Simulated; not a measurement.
Bi2Se3:
```xyz
5
Lattice="2.0518 1.1846 9.3124 -2.0518 1.1846 9.3124 0.0000 -2.3692 9.3124" Properties=species:S:1:pos:R:3 pbc="T T T"
Bi     0.0000     0.0000    11.2102
Bi     0.0000     0.0000    16.7271
Se     0.0000     0.0000     0.0000
Se     0.0000     0.0000     5.8509
Se     0.0000     0.0000    22.0864
```

Relaxed with LDA. Special points in fractions of this cell's reciprocal vectors: Γ (0.000, 0.000, 0.000); T (0.500, 0.500, 0.500); H2 (0.823, 0.177, 0.500); H0 (0.500, -0.177, 0.177); L (0.500, 0.000, 0.000); S0 (0.339, -0.339, 0.000); S2 (0.661, 0.000, 0.339); F (0.500, 0.000, 0.500).

Q: List the band energies nearest the Fermi level at these points for LDA in a plane-wave PAW code.

A: In eV from the Fermi level; about four levels below and three above (degenerate sets whole), none deeper than 8.9 eV; points with the same levels are listed once.

```csv
k,below,above
Γ,-2.05 -2.05 -1.32 -1.32 -0.01,0.01 1.15 1.15
T,-1.68 -1.60 -1.60 -0.65,0.64 1.57 1.57
H2,-2.78 -2.13 -1.18 -0.77,1.45 2.01 2.81
L,-3.27 -2.49 -1.32 -0.55,0.62 1.64 2.84
S0,-3.22 -1.86 -1.45 -0.73,1.44 2.39 2.47
F,-2.14 -2.04 -1.91 -1.03,1.15 1.83 2.50
```

Space group R-3m. The cell was relaxed with LDA under the symmetry of its start. A crystal of weakly bound layers computed without a dispersion correction: the cell and the soft elastic constants depend strongly on that. The measured gap is 0.30 eV (temperature not stated; as given in Sudong Park, Byungki Ryu, Journal of the Korean Physical Society (2016), arXiv:1610.06451), which this level misses. On the k-mesh this run keeps a gap of only 0.03 eV, with the Fermi level inside it. Scalar-relativistic: spin–orbit coupling is off unless named, which matters more the heavier the elements.

Potentials: the later of the program's two PAW sets.
